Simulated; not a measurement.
**AlMgH3 (singlet): one geometry, many settings at distance Mg2–H5 = 1.716 Å**

What do other methods and options give for AlMgH3 (singlet) at this geometry, and how long do they take?

Method: the settings change from run to run; program: unnamed code, Gaussian basis.

28 further runs of the same task are left out: 1 for a known fault of the program, 17 that didn't finish, 10 set aside as unsound or not needed. Runs told in other sessions of the task aren't counted.

## (1) The system

The geometry derives from a PBE0/def2-TZVP stationary point (not a proven minimum). One bond is set to the value named and the two fragments are kept rigid.

5 atoms, charge 0, spin multiplicity 1.

Atoms are counted from 1 here; the program's logs count them from 0.

Bond lengths: Al1–H3 1.602 Å, Al1–H4 1.602 Å, Mg2–H5 1.716 Å. Angles: H3–Al1–H4 113.1°.

As a file:

```mol
AlH3Mg
  3D, bonds by distance, orders not assigned

  5  3  0  0  0  0  0  0  0  0999 V2000
    0.0000    0.0000    1.2766 Al  0  0
    0.0000    0.0000   -1.4644 Mg  0  0
    0.0000    1.3369    2.1594 H   0  0
    0.0000   -1.3369    2.1594 H   0  0
    0.0000    0.0000   -3.1801 H   0  0
  1  3  8  0
  1  4  8  0
  2  5  8  0
M  END
```

## (2) MRCISD+Q(4,3)/6-31G

in.yaml

```yaml
crystal:
  periodic: [false, false, false]
  atoms:
    - {symbol: Al, position_ang: [0.000000, 0.000000, 1.276581]}
    - {symbol: Mg, position_ang: [0.000000, 0.000000, -1.464381]}
    - {symbol: H, position_ang: [0.000000, 1.336907, 2.159370]}
    - {symbol: H, position_ang: [0.000000, -1.336907, 2.159370]}
    - {symbol: H, position_ang: [0.000000, 0.000000, -3.180119]}
basis:
  gaussian: {orbitals: 6-31G}
correlation: {method: fic_mrcisd_q, electrons: outside_noble_gas, active_space: {window: {electrons: 4, orbitals: 3}}}
```

Started as:

```
$ dft run in.yaml --threads 1 --pin off --events-out ev --progress --plain --max-ram 2393MiB
```

The program printed, shortened:

```text
Functional definition: HF
  name "HF"
  cite "Fock, Z. Phys. 61, 126 (1930) doi:10.1007/BF01340294"
  parent pbe
[...]
366 factors; integrals over basis functions are off by at most 1.5e-4 eV
[...]
mean field -12059.42441172 eV, -443.1756729594 hartree, gradient 1.5e-6 eV, S^2 0.000000; 0 other end points of the search recorded, 0 dependent functions left out
reference -12059.42441172 eV, -443.1756729594 hartree; 14, 14 occupied and 18, 18 virtual orbitals, 366 factors
state -12059.85375543 eV, -443.1914510497 hartree
contracted CI cycle   1: correlation 0.00000000 eV, 0.0000000000 hartree, residual 7.75e0 eV
contracted CI cycle   2: correlation -1.59685421 eV, -0.0586833097 hartree, residual 1.53e0 eV
contracted CI cycle   3: correlation -1.67288411 eV, -0.0614773571 hartree, residual 5.44e-1 eV
contracted CI cycle   4: correlation -1.68026606 eV, -0.0617486389 hartree, residual 2.38e-1 eV
contracted CI cycle   5: correlation -1.68151304 eV, -0.0617944645 hartree, residual 1.07e-1 eV
contracted CI cycle   6: correlation -1.68177121 eV, -0.0618039522 hartree, residual 4.82e-2 eV
contracted CI cycle   7: correlation -1.68182018 eV, -0.0618057516 hartree, residual 1.88e-2 eV
contracted CI cycle   8: correlation -1.68183003 eV, -0.0618061137 hartree, residual 7.43e-3 eV
contracted CI cycle   9: correlation -1.68183168 eV, -0.0618061743 hartree, residual 3.09e-3 eV
contracted CI cycle  10: correlation -1.68183197 eV, -0.0618061849 hartree, residual 1.24e-3 eV
[...]
contracted CI cycle  10: correlation -1.70166278 eV, -0.0625349538 hartree, residual 1.22e-3 eV
state -12059.83363336 eV, -443.1907115772 hartree; corrected -12061.64587743 eV, -443.2573103184 hartree
state -12059.83363336 eV, -443.1907115772 hartree; corrected -12061.64587743 eV, -443.2573103184 hartree
state -12059.62697535 eV, -443.1831170353 hartree
contracted CI cycle   1: correlation 0.00000000 eV, 0.0000000000 hartree, residual 8.44e0 eV
contracted CI cycle   2: correlation -1.77667594 eV, -0.0652916365 hartree, residual 1.68e0 eV
contracted CI cycle   3: correlation -1.87072524 eV, -0.0687478846 hartree, residual 5.65e-1 eV
contracted CI cycle   4: correlation -1.87966092 eV, -0.0690762646 hartree, residual 1.98e-1 eV
contracted CI cycle   5: correlation -1.88091305 eV, -0.0691222797 hartree, residual 7.98e-2 eV
contracted CI cycle   6: correlation -1.88112570 eV, -0.0691300942 hartree, residual 3.00e-2 eV
contracted CI cycle   7: correlation -1.88115846 eV, -0.0691312984 hartree, residual 1.19e-2 eV
contracted CI cycle   8: correlation -1.88116360 eV, -0.0691314871 hartree, residual 4.70e-3 eV
contracted CI cycle   9: correlation -1.88116444 eV, -0.0691315179 hartree, residual 1.93e-3 eV
contracted CI cycle  10: correlation -1.88116456 eV, -0.0691315224 hartree, residual 6.77e-4 eV
state -12059.62697535 eV, -443.1831170353 hartree; corrected -12061.63070671 eV, -443.2567528047 hartree
state -12059.83363336 eV, -443.1907115772 hartree; corrected -12061.64587743 eV, -443.2573103184 hartree
WARN: the results are in doubt because another end's mean lies 0.020 eV lower, and its corrected mean 0.008 eV higher
Total energy: -12061.64587743 eV, -443.2573103184 hartree
In doubt: another end's mean lies 0.020 eV lower, and its corrected mean 0.008 eV higher
```

Wall time 1.2 s (1 thread of INTEL XEON PLATINUM 8581C at 2.30GHz, shared host).

From the report: 9 determinants; active occupations 2.00, 1.98, 0.03. Mind the lines of doubt at the end of the log.

## (3) CCSD on UHF/def2-mTZVP

in.yaml: that of step 2 with these lines changed.

```diff
@@ -9,3 +9,4 @@
 basis:
-  gaussian: {orbitals: 6-31G}
-correlation: {method: fic_mrcisd_q, electrons: outside_noble_gas, active_space: {window: {electrons: 4, orbitals: 3}}}
+  gaussian: {orbitals: def2-mTZVP, point_charges: [{charge: 0.50, position_ang: [2.856, 0.079, 0.663]}]}
+magnetization: {spin_polarized: true, initial_magnetization: 0}
+correlation: {method: ccsd, electrons: valence}
```

The command is unchanged.

The program printed, shortened:

```text
Functional definition: HF
  name "HF"
  cite "Fock, Z. Phys. 61, 126 (1930) doi:10.1007/BF01340294"
  parent pbe
[...]
449 factors; integrals over basis functions are off by at most 5.0e-4 eV
[...]
mean field -12060.35345782 eV, -443.2098147737 hartree, gradient 2.1e-6 eV, S^2 0.000000; 3 other end points of the search recorded, 0 dependent functions left out
determinant -12060.35345782 eV, -443.2098147737 hartree, with singles and doubles -12064.92295447 eV, -443.3777406783 hartree
determinant -12058.19806493 eV, -443.1306055461 hartree, with singles and doubles -12062.78915878 eV, -443.2993251330 hartree
6 core orbitals not correlated, not the lowest: weight in the atoms' cores, before any rotation towards them, 1.000 or more for the frozen orbitals, at most 0.000 for the correlated occupied ones
reference -12060.35345782 eV, -443.2098147737 hartree; 8, 8 occupied and 31, 31 virtual orbitals, 449 factors
second order -3.82610856 eV of doubles, -0.00000000 eV of singles
cycle   1  -4.56936053 eV  change    1.4e-4 eV  update   6.7e-4
[...]
cycle   7  -4.56945973 eV  change    9.0e-6 eV  update   4.3e-6
Total energy: -12064.92291755 eV, -443.3777393216 hartree
```

Run time: 1.3 s. Hardware: 1 thread of INTEL XEON PLATINUM 8581C at 2.30GHz, shared host.

From the report: ⟨S²⟩ of the determinant 0.000 (pure singlet: 0.00); correlation -4.5695 eV; T1 0.012; largest double amplitude 0.05.

## (4) BCCD on RHF/6-31G

in.yaml: that of step 3 with these lines changed.

```diff
@@ -9,4 +9,4 @@
 basis:
-  gaussian: {orbitals: def2-mTZVP, point_charges: [{charge: 0.50, position_ang: [2.856, 0.079, 0.663]}]}
-magnetization: {spin_polarized: true, initial_magnetization: 0}
-correlation: {method: ccsd, electrons: valence}
+  gaussian: {orbitals: 6-31G}
+magnetization: {spin_polarized: false}
+correlation: {method: bccd, electrons: all}
```

Launched as before.

The program printed, shortened:

```text
Functional definition: HF
  name "HF"
  cite "Fock, Z. Phys. 61, 126 (1930) doi:10.1007/BF01340294"
  parent pbe
[...]
366 factors; integrals over basis functions are off by at most 1.5e-4 eV
[...]
mean field -12059.42441172 eV, -443.1756729594 hartree, gradient 1.5e-6 eV, S^2 0.000000; 0 other end points of the search recorded, 0 dependent functions left out
reference -12059.42441172 eV, -443.1756729594 hartree; 14, 14 occupied and 18, 18 virtual orbitals, 366 factors
second order -1.69260033 eV of doubles, -0.00000000 eV of singles
cycle   1  -2.10551343 eV  change   -4.1e-1 eV  update   6.4e-2
[...]
cycle   9  -2.33649919 eV  change   -2.5e-6 eV  update   1.1e-5
Total energy: -12061.76091092 eV, -443.2615377210 hartree
```

Wall time 0.39 s (1 thread of INTEL XEON PLATINUM 8581C at 2.30GHz, shared host).

From the report: correlation -2.3365 eV; largest double amplitude 0.06.

## (5) BCCD/6-31G

in.yaml: that of step 4 with these lines changed.

```diff
@@ -10,3 +10,4 @@
   gaussian: {orbitals: 6-31G}
-magnetization: {spin_polarized: false}
-correlation: {method: bccd, electrons: all}
+magnetization: {spin_polarized: true, initial_magnetization: 0}
+hamiltonian: {xc: {name: r2SCAN}}
+correlation: {method: bccd, electrons: outside_noble_gas}
```

Launched as before.

The program printed, shortened:

```text
Functional definition: r2SCAN
  name "r2SCAN"
  cite "Furness, Kaplan, Ning, Perdew & Sun, J. Phys. Chem. Lett. 11, 8208 (2020) doi:10.1021/acs.jpclett.0c02405"
  cite "Furness, Kaplan, Ning, Perdew & Sun, J. Phys. Chem. Lett. 11, 9248 (2020) doi:10.1021/acs.jpclett.0c03077"
  parent r2scan
[...]
366 factors; integrals over basis functions are off by at most 1.5e-4 eV
[...]
mean field -12085.92118892 eV, -444.1494115612 hartree, gradient 3.9e-6 eV, S^2 0.000000; 2 other end points of the search recorded, 0 dependent functions left out
10 core orbitals not correlated: weight in the atoms' cores, before any rotation towards them, 1.000 or more for the frozen orbitals, at most 0.000 for the correlated occupied ones
reference -12059.23099640 eV, -443.1685650774 hartree; 4, 4 occupied and 18, 18 virtual orbitals, 366 factors
second order -1.61641597 eV of doubles, -0.10152392 eV of singles
cycle   1  -2.10131447 eV  change   -3.9e-1 eV  update   5.8e-2
[...]
cycle   9  -2.30765203 eV  change   -2.6e-6 eV  update   9.8e-6
Total energy: -12061.53864843 eV, -443.2533697253 hartree
```

Wall time 1.9 s (1 thread of INTEL XEON PLATINUM 8581C at 2.30GHz, shared host).

From the report: ⟨S²⟩ of the determinant 0.000 (pure singlet: 0.00); correlation -2.3077 eV; largest double amplitude 0.06.

## (6) CCSDT(Q)/B on UHF/6-31G

in.yaml: that of step 5 with these lines changed.

```diff
@@ -11,3 +11,4 @@
 magnetization: {spin_polarized: true, initial_magnetization: 0}
-hamiltonian: {xc: {name: r2SCAN}}
-correlation: {method: bccd, electrons: outside_noble_gas}
+correlation: {method: ccsdt_q_b, electrons: outside_noble_gas}
+accuracy: high
+scf: {omitted_lower_state_checks: [cluster_reference]}
```

The command is unchanged.

The program printed, shortened:

```text
Functional definition: HF
  name "HF"
  cite "Fock, Z. Phys. 61, 126 (1930) doi:10.1007/BF01340294"
  parent pbe
[...]
712 factors; integrals over basis functions are off by at most 3.8e-9 eV
[...]
mean field -12059.42457129 eV, -443.1756788233 hartree, gradient 1.9e-8 eV, S^2 0.000000; 2 other end points of the search recorded, 0 dependent functions left out
10 core orbitals not correlated: weight in the atoms' cores, before any rotation towards them, 1.000 or more for the frozen orbitals, at most 0.000 for the correlated occupied ones
reference -12059.42457129 eV, -443.1756788233 hartree; 4, 4 occupied and 18, 18 virtual orbitals, 712 factors
second order -1.51928952 eV of doubles, -0.00000000 eV of singles
cycle   1  -1.93453206 eV  change   -4.2e-1 eV  update   6.6e-2
[...]
cycle  23  -2.21876509 eV  change  -6.1e-10 eV  update  6.1e-10
perturbative correction -0.00166790 eV, -0.0000612943 hartree
Total energy: -12061.64500428 eV, -443.2572782307 hartree
Checks for a lower state left out: cluster_reference
```

It took 3.6 s on 1 thread of INTEL XEON PLATINUM 8581C at 2.30GHz, shared host.

From the report: ⟨S²⟩ of the determinant 0.000 (pure singlet: 0.00); correlation -2.2204 eV; T1 0.015; largest double amplitude 0.06.

## (7) The runs in one table

Where basis and cores are those of an earlier FCI/6-31G run (-12061.6458 eV), and the records show the same count of frozen orbitals and kind of state, the miss against it is given; a blank cell means that this couldn't be shown. † marks a result that the program doubts.

```
                                         level         correlated  functions  energy (eV)  from FCI (meV)    time
                         MRCISD+Q(4,3)/6-31G †  outside noble gas         32  -12061.6459            -0.1   1.2 s
CCSD on UHF/def2-mTZVP (beside a point charge)            valence         45  -12064.9229                   1.3 s
                             BCCD on RHF/6-31G                all         32  -12061.7609                  0.39 s
               BCCD/6-31G (on r2SCAN orbitals)  outside noble gas         32  -12061.5386           107.2   1.9 s
                       CCSDT(Q)/B on UHF/6-31G  outside noble gas         32  -12061.6450             0.8   3.6 s
```

## (8) Outcome

| quantity | value |
| --- | --- |
| runs | 5 |
| quickest | BCCD on RHF/6-31G, 0.39 s |
| slowest | CCSDT(Q)/B on UHF/6-31G, 3.6 s |

Total energies in different bases, with other cores or another treatment of relativity can't be set against each other. CCSDT(Q)/B on UHF/6-31G took 9 times as long as BCCD on RHF/6-31G; the jobs differ in more than the method. Among the correlated runs with a miss given, it spans -0 to +107 meV. Cores frozen from Kohn-Sham orbitals shift the total energy.

Hardware used for the timed runs behind this: one thread of Intel Xeon Platinum 8581C. The machines were shared with other jobs. The program was a development build.
